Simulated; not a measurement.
## Cohesive energy of some bcc solids

Method: LDA (PAW). References are measured values corrected to a static lattice or taken at low temperature (these still hold zero-point motion). The table is a random draw of 6 from 10 solids with such references.

Values in eV/atom.

```csv
solid,reference,LDA,error (eV/atom)
bcc Nb,7.6 (7.47–7.60),8.51,+0.91
bcc Ba,1.91,2.24,+0.33
bcc Na,1.12,1.25,+0.13
bcc Fe,4.32,6.45,+2.13
bcc Cs,0.81,0.87,+0.06
bcc K,0.94,1.02,+0.08
```

Over these 6 solids the mean error is +0.61 eV/atom, the mean absolute error 0.61 eV/atom (median 0.23 eV/atom), and the worst case bcc Fe at +2.13 eV/atom; the value is above the reference in 6 of 6 cases. Over all 10 the mean error is +0.64 eV/atom and the mean absolute error 0.64 eV/atom (median 0.23 eV/atom).

All these references are brought to a static lattice.

Spin–orbit coupling is left out, also for the solids with elements from indium on (bcc Ba, bcc Cs); its size isn't shown.

Brackets give the range of our sources, which can hold other temperatures.

Differences are worked out from the printed values.

Free atoms are spin-polarised, in the lowest state found; at levels without +SOC their spin–orbit coupling is left out. Each level is taken at its own relaxed cell. The program's density-functional and Hartree–Fock values are scalar-relativistic unless marked +SOC, with PAW data made under PBE.

The program's runs of these crystals have no spin polarisation, but for bcc Fe.

Density-functional runs with spin start from parallel moments for bcc Fe.

Not in this set, of the bcc solids with a reference value in our tables and a result at some level: 2 for spin–orbit terms of free atoms that are large (Br, In, Sn, Te, I, elements past barium) (bcc Ta, bcc W); 1 for a magnetic order that the level lost (LDA) (antiferromagnetic bcc Cr). These can be a level's worst cases. Values held back for tests aren't counted. Layered and molecular crystals are counted apart. The metals Ce to Yb are counted apart.

References as tabulated in Mejia-Rodriguez and Trickey (2018), arXiv:1807.09216; Jana et al. (2018), arXiv:1807.00350; Csonka et al. (2009), arXiv:0903.4037.

The program is a quantum-chemistry and plane-wave code.
